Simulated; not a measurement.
**Li, first-principles data**

Li:
```xyz
8
Lattice="-3.4334 3.4334 3.4334 3.4334 -3.4334 3.4334 3.4334 3.4334 -3.4334" Properties=species:S:1:pos:R:3 pbc="T T T"
Li     1.7163    -1.7163     1.7171
Li     0.0004     3.4338    -0.0004
Li     1.7171     1.7163    -1.7163
Li     3.4330     3.4330     3.4330
Li     1.7163     1.7163     1.7163
Li     3.4338    -0.0004     0.0004
Li    -1.7163     1.7171     1.7163
Li    -0.0004     0.0004     3.4338
```

Space group Im-3m (No. 229), bcc (W type); conventional cell a = b = c = 3.433 Å, α = β = γ = 90.00°.

Method: PBEsol (plane waves, PAW). Structure relaxed to zero pressure with the same functional. Other levels are named where they apply.

**Cell and energy**

| Item | Result |
|---|---|
| Volume per atom | 20.24 Å³ |
| Density | 0.57 g/cm³ |

**Electronic structure**

| Quantity | Result |
|---|---|
| Electronic character | metallic (no gap) |
| Density of states at the Fermi level | 0.43 states/eV per atom (mean over ±0.08 eV) |

**Mechanics**

| Property | Value |
|---|---|
| Bulk modulus (Birch–Murnaghan fit) | 13.7 GPa |
| Pressure derivative B′ | 3.3 |
| Mechanical stability | stable (all eigenvalues of C positive) |

**Phonons**

| Quantity | Value |
|---|---|
| Highest zone-centre frequency | 9.97 THz |
| Zone-centre stability | no imaginary mode at Γ |

Measured values beside these (the calculation is for a static lattice, so differences also hold thermal and zero-point effects unless the basis says static lattice):

| quantity | measured | PBEsol | basis and source |
|---|---|---|---|
| a (Å) | 3.449 | 3.433 | static lattice; 0 K; as given in Gábor I. Csonka, John P. Perdew, Adrienn Ruzsinszky et al., Physical Review B (2009), arXiv:0903.4037 |
| B₀ (GPa) | 13.8 | 13.7 | static lattice; 0 K; corrected for temperature and zero-point phonon effects; as given in H. Levämäki, M. P. J. Punkkinen, K. Kokko et al., Physical Review B (2014), arXiv:1402.3671 |

Symmetry was held in the PBEsol relaxation. As this level gives no gap, phonon frequencies hold no LO–TO term and depend on the k-mesh and smearing (Fermi–Dirac, 0.1 eV here). Point labels and valley counts follow the cell and symmetry of the run, lower than the named group.

Potentials: the later of the program's two PAW sets.
